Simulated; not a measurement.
According to the unnamed program at the r²SCAN+D4 level (PAW), V in the bcc (W type) structure (Im-3m) relaxes to a = 2.976 Å.

Electronic character: metallic (no gap). The magnetic state found is non-magnetic (starting moments vanished).

The bulk modulus is 195 GPa. The relaxed-ion elastic constants in GPa are C11 = 283, C12 = 153, C44 = 16.1. The elastic constants imply a Debye temperature near 307 K.

Measured, for comparison: a (Å) 3.021 [static lattice; 0 K; as given in Daniel Mejia-Rodriguez, S. B. Trickey, Physical review. B. (2018), arXiv:1807.09216] against 2.976; B₀ (GPa) 161 [static lattice; 0 K; as given in H. Levämäki, M. P. J. Punkkinen, K. Kokko et al., Physical Review B (2014), arXiv:1402.3671] against 195; C11 (GPa) 232 [0 K or low temperature; 0 K; as given in Rui Wang, Xiaoxiao Ma, Linfeng Zhang et al., Physical Review Materials (2022), arXiv:2209.12322] against 283. The calculation is for a static lattice.

Symmetry was held in the r²SCAN+D4 relaxation. The workflow began spin-polarised and lost its moments. The pairwise dispersion correction was not fitted to metals. As this level gives no gap, shear constants depend on the k-mesh and smearing (Fermi–Dirac, 0.1 eV here). On the denser mesh and wider smearing of the elastic run this cell carries a stress of 0.4 GPa.

Potentials: the later of the program's two PAW sets.
